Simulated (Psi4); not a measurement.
# H2CO (SMILES C=O) at MP2/cc-pV5Z (density fitting, density fitting for correlation, sweep point 4)

What is the vertical electron affinity of H2CO at MP2/cc-pV5Z (density fitting, density fitting for correlation, sweep point 4)? The job is set up through a Python script.

The calculation is run with Psi4 1.11.

**Experimental background.**

Formaldehyde is a planar molecule in its electronic ground state, X̃ ¹A₁. The ground-state rotational constants from earlier work, based on microwave frequencies and combination differences, are A″ = 281970.572 ± 0.024 MHz, B″ = 38836.0455 ± 0.0013 MHz and C″ = 34002.2034 ± 0.0012 MHz, as quoted in [1]. A fit to the Doppler-limited ultraviolet 2₀¹4₀³ band of the vapour at 293 K and 50 Pa gives 281970.85 ± 0.27, 38836.53 ± 0.27 and 34002.67 ± 0.16 MHz [1]. The two sets differ by less than 0.5 MHz, though for C″ this is about three times the fit uncertainty; the earlier set is the more precise. All these constants include zero-point motion. Those of the equilibrium structure are higher, by roughly 1 % for A and less for B and C.

The near-ultraviolet absorption leads to the Ã ¹A₂ state, which is pyramidal at equilibrium. Laser absorption at 293 K places the origin of the 2₀¹4₀³ band at 30340.08 cm⁻¹ and that of the 2₀²4₀¹ band at 919120592 ± 48 MHz, where the uncertainty is that of the fit only and the absolute accuracy is about 600 MHz [1]. Both upper levels carry quanta of C=O stretching and out-of-plane bending, so neither origin is a vertical or a 0–0 excitation energy. The upper-state constants A′, B′ and C′ are 246402.8 ± 4.0, 33158.0 ± 1.9 and 30268.8 ± 2.3 MHz for the level 2¹4³, and 259111.6 ± 4.3, 32952.3 ± 3.3 and 29764.4 ± 3.9 MHz for 2²4¹ [1]. Data at the high-wavenumber end were excluded from the 2₀¹4₀³ fit because line positions there were strongly perturbed [1].

Dual-comb spectroscopy of the vapour, at a resolution of 50 GHz, identified individual rovibronic transitions at 873.8, 874.6 and 875.4 THz (each ± 0.1 THz) in the 4₀³ band, and at 884.5 ± 0.2, 885.3 ± 0.2 and 886.2 ± 0.1 THz in the 2₀¹4₀¹ band [2]. These are not band maxima.

Photoionization of the gas, made by pyrolysis of paraformaldehyde, gives an appearance energy of 10.88 ± 0.04 eV for H₂CO⁺, from a linear extrapolation at threshold [3]. The source finds it in excellent agreement with the literature ionization energy [3].

The vibrational frequencies come from molecules in cold solids. In an argon matrix at 11 K, formaldehyde from irradiated methanol ice has its C=O stretch at 1742.1 cm⁻¹ and its CH₂ scissoring mode at 1499.1 cm⁻¹ [5]. Formaldehyde ice at 15 K absorbs near 1727 cm⁻¹ and at 1499 and 1253 cm⁻¹ [4]; the last band is probably the CH₂ rock. Formaldehyde formed from OCS and hydrogen atoms on amorphous water ice at 10 K has bands at 1720 and 1500 cm⁻¹ [6]. The C=O stretch is thus 15 to 22 cm⁻¹ lower in the ices than in argon, presumably through stronger intermolecular interactions, while the scissoring mode hardly moves. For the C=O stretch, the argon value is the closest of these to the free molecule. Harmonic frequencies for both modes lie higher than the observed fundamentals, by roughly 30 cm⁻¹, because of anharmonicity.

Sources

[1] "Spectroscopy of formaldehyde in the 30140-30790cm^-1 range" (2008, arXiv:0804.0207)
[2] "Broadband near-ultraviolet dual comb spectroscopy" (2023, arXiv:2312.07038)
[3] "Experimental Characterization of the Isomer-Selective Generation of the Astrochemically Relevant Hydroxymethylene Radical Cation (HCOH•+/DCOH•+)" (2024, doi:10.1021/acs.jpclett.4c02374)
[4] "H-atom addition and abstraction reactions in mixed CO, H2CO and CH3OH ices: an extended view on complex organic molecule formation" (2016, arXiv:1606.01049)
[5] "VIZSLA -- Versatile Ice Zigzag Sublimation Setup for Laboratory Astrochemistry" (2021, arXiv:2107.00445)
[6] "Successive H-atom addition to solid OCS on compact amorphous solid water" (2021, arXiv:2109.02296)

This is context; the session makes no direct comparison.

## 1. The structure to begin with

H2CO has 4 atoms, charge 0, and is taken as a singlet. SMILES: `C=O`. The coordinates come from a PBE0-D4/def2-TZVP relaxation.

Bond lengths: C1–O2 1.195 Å, C1–H3 1.109 Å, C1–H4 1.109 Å. Angles: O2–C1–H3 122.0°, O2–C1–H4 122.0°, H3–C1–H4 116.0°.

## 2. The energy at MP2/cc-pV5Z (density fitting, density fitting for correlation, sweep point 4)

ch2o.py

```python
import psi4

psi4.set_memory(1600000000)
psi4.set_num_threads(1)
psi4.set_output_file('output.dat', False)

m = psi4.geometry("""
0 1
C     -0.002800    -0.002200    -0.003300
O      0.692000     0.544400     0.801300
H     -0.544800     0.559700    -0.790500
H     -0.144300    -1.101900    -0.007500
symmetry c1
""")

psi4.set_options(dict(basis='cc-pV5Z', reference='rhf', puream=True, scf_type='df', num_frozen_docc=2))

energy_value = psi4.energy("mp2")
print(f'total energy {energy_value:.8f} hartree = {energy_value * 27.211386:.5f} eV')
```

On the command line:

```sh
$ python ch2o.py
```

output.dat:

```text
[...]
  Running in c1 symmetry.
[...]
  Nuclear repulsion =   31.458073186441517
[...]
  Multiplicity = 1
[...]
  Nalpha       = 8
  Nbeta        = 8
[...]
    Number of basis functions: 292
[...]
   @DF-RHF iter   1:  -113.86103087349768   -7.16330e-01   1.32754e-03 ADIIS/DIIS
[...]
   @DF-RHF iter  10:  -113.92353825337014   -2.26237e-11   3.53519e-09 DIIS
[...]
    Orbital Energies [Eh]
    ---------------------
    Doubly Occupied:
       1A    -20.575048     2A    -11.340336     3A     -1.412746
       4A     -0.867178     5A     -0.695257     6A     -0.655466
       7A     -0.542122     8A     -0.441753
[...]
  @DF-RHF Final Energy:  -113.92353825337014
   => Energetics <=
    Nuclear Repulsion Energy =             31.4580731864415171
    One-Electron Energy =                -217.7034106305416117
    Two-Electron Energy =                  72.3217991907299620
    Total Energy =                       -113.9235382533701397
[...]
 Multipole Moments:
 ------------------------------------------------------------------------------------
     Multipole            Electronic (a.u.)      Nuclear  (a.u.)        Total (a.u.)
 ------------------------------------------------------------------------------------
 L = 1.  Multiply by 2.5417464519 to convert [e a0] to [Debye]
 Dipole X            :          0.6536377           -1.2903665           -0.6367289
 Dipole Y            :          0.5143400           -1.0152113           -0.5008713
 Dipole Z            :          0.7568431           -1.4941846           -0.7373415
 Magnitude           :                                                    1.0954306
[...]
```

Standard output:

```text
total energy -114.35811110 hartree = -3111.84270 eV
```

Wall time 7.5 s (1 thread of Intel Xeon Platinum 8375C at 2.90GHz (Ice Lake), shared host); peak memory 0.65 GiB.

## 3. The doublet anion at the same level

run.py

```python
import psi4

psi4.set_memory(1600000000)
psi4.set_num_threads(1)
psi4.set_output_file('run.log', False)

m = psi4.geometry("""
-1 2
C     -0.002800    -0.002200    -0.003300
O      0.692000     0.544400     0.801300
H     -0.544800     0.559700    -0.790500
H     -0.144300    -1.101900    -0.007500
symmetry c1
""")

psi4.set_options({
    'reference': 'uhf',
    'puream': True,
    'scf_type': 'df',
    'num_frozen_docc': 2,
    'maxiter': 150,
})

e_tot = psi4.energy('mp2/cc-pV5Z', molecule=m)
print(f'total energy {e_tot:.8f} hartree = {e_tot * 27.211386:.5f} eV')
for k, v in sorted(psi4.core.scalar_variables().items()):
    print(f'{k:45s} {v:18.10f}')
```

On the command line:

```sh
$ python run.py
```

run.log:

```text
[...]
  Running in c1 symmetry.
[...]
  Nuclear repulsion =   31.458073186441517
[...]
  Multiplicity = 2
[...]
  Nalpha       = 9
  Nbeta        = 8
[...]
    Number of basis functions: 292
[...]
   @DF-UHF iter   1:  -113.70722166019250   -5.62521e-01   1.89543e-03 DIIS/ADIIS
[...]
   @DF-UHF iter  13:  -113.85467215582568   -6.24993e-11   6.74984e-09 DIIS
[...]
   @S^2 Observed:                7.646180515E-01
[...]
    Orbital Energies [Eh]
    ---------------------
    Alpha Occupied:
       1A    -20.244987     2A    -11.003705     3A     -1.115849
       4A     -0.585992     5A     -0.387403     6A     -0.354240
       7A     -0.331309     8A     -0.140007     9A      0.028521
    Alpha Virtual:
      10A      0.277858    11A      0.304310    12A      0.367997
      13A      0.417368    14A      0.438715    15A      0.458461
      16A      0.530411    17A      0.637620    18A      0.648239
      19A      0.661301    20A      0.700544    21A      0.702693
      22A      0.763364    23A      0.835244    24A      0.841425
      25A      0.861045    26A      0.949731    27A      0.958781
[...]
  @DF-UHF Final Energy:  -113.85467215582568
   => Energetics <=
    Nuclear Repulsion Energy =             31.4580731864415171
    One-Electron Energy =                -222.6379631248591409
    Two-Electron Energy =                  77.3252177825919489
    Total Energy =                       -113.8546721558256820
  UHF NO Occupations:
  HONO-2 :    7  A 1.9981495
  HONO-1 :    8  A 1.9955991
[...]
 Multipole Moments:
 ------------------------------------------------------------------------------------
     Multipole            Electronic (a.u.)      Nuclear  (a.u.)        Total (a.u.)
 ------------------------------------------------------------------------------------
 L = 1.  Multiply by 2.5417464519 to convert [e a0] to [Debye]
 Dipole X            :          1.2572725           -1.2903665           -0.0330940
 Dipole Y            :          0.9892842           -1.0152113           -0.0259271
 Dipole Z            :          1.4558761           -1.4941846           -0.0383086
 Magnitude           :                                                    0.0568769
[...]
```

The script printed:

```text
total energy -114.30711831 hartree = -3110.45512 eV
CURRENT CORRELATION ENERGY                         -0.4524461569
CURRENT ENERGY                                   -114.3071183127
CURRENT REFERENCE ENERGY                         -113.8546721558
CUSTOM SCS-MP2 CORRELATION ENERGY                  -0.4482062209
CUSTOM SCS-MP2 TOTAL ENERGY                      -114.3028783767
DD SOLVATION ENERGY                                 0.0000000000
HF KINETIC ENERGY                                 114.1234038021
HF POTENTIAL ENERGY                              -227.9780759579
HF TOTAL ENERGY                                  -113.8546721558
HF VIRIAL RATIO                                     1.9976452538
MP2 CORRELATION ENERGY                             -0.4524461569
MP2 DOUBLES ENERGY                                 -0.4524461569
MP2 OPPOSITE-SPIN CORRELATION ENERGY               -0.3431432715
MP2 SAME-SPIN CORRELATION ENERGY                   -0.1093028854
MP2 SINGLES ENERGY                                 -0.0000000000
MP2 TOTAL ENERGY                                 -114.3071183127
NUCLEAR REPULSION ENERGY                           31.4580731864
ONE-ELECTRON ENERGY                              -222.6379631249
PCM POLARIZATION ENERGY                             0.0000000000
PE ENERGY                                           0.0000000000
SCF ITERATION ENERGY                             -113.8546721558
SCF ITERATIONS                                     13.0000000000
SCF TOTAL ENERGY                                 -113.8546721558
SCS-MP2 CORRELATION ENERGY                         -0.4482062209
SCS-MP2 TOTAL ENERGY                             -114.3028783767
TWO-ELECTRON ENERGY                                77.3252177826
```

Run time: 9.6 s. Hardware: 1 thread of Intel Xeon Platinum 8375C at 2.90GHz (Ice Lake), shared host; peak memory 0.65 GiB.

## 4. Outcome

Level: MP2/cc-pV5Z (density fitting, density fitting for correlation, sweep point 4), 2 core orbitals frozen.

| quantity | value |
| --- | --- |
| singlet H2CO: total energy | -114.35811 Eh |
| singlet H2CO: HOMO energy (Hartree–Fock orbitals) | -12.02 eV |
| singlet H2CO: LUMO energy (Hartree–Fock orbitals) | 2.58 eV |
| singlet H2CO: HOMO–LUMO gap (Hartree–Fock orbitals) | 14.60 eV |
| singlet H2CO: correlation energy (2 core orbitals frozen) | -434.6 mEh |
| doublet anion: total energy | -114.30712 Eh |
| doublet anion: HOMO energy (Hartree–Fock orbitals) (highest over α and β) | 0.78 eV |
| doublet anion: LUMO energy (Hartree–Fock orbitals) (lowest over α and β) | 7.56 eV |
| doublet anion: correlation energy (2 core orbitals frozen) | -452.4 mEh |
| doublet anion: ⟨S²⟩ of the reference determinant | 0.765 |
| vertical electron affinity (to the doublet anion) | -1.388 eV |

In words: The anion lies 1.39 eV (32 kcal/mol) above the neutral: the electron isn't bound at this level, and such a value depends on the basis. Without diffuse functions anions come out too high. The HOMO (doublet anion) lies at positive energy, 0.78 eV: the electron is unbound at this level or held by a compact basis; values depend on the basis.
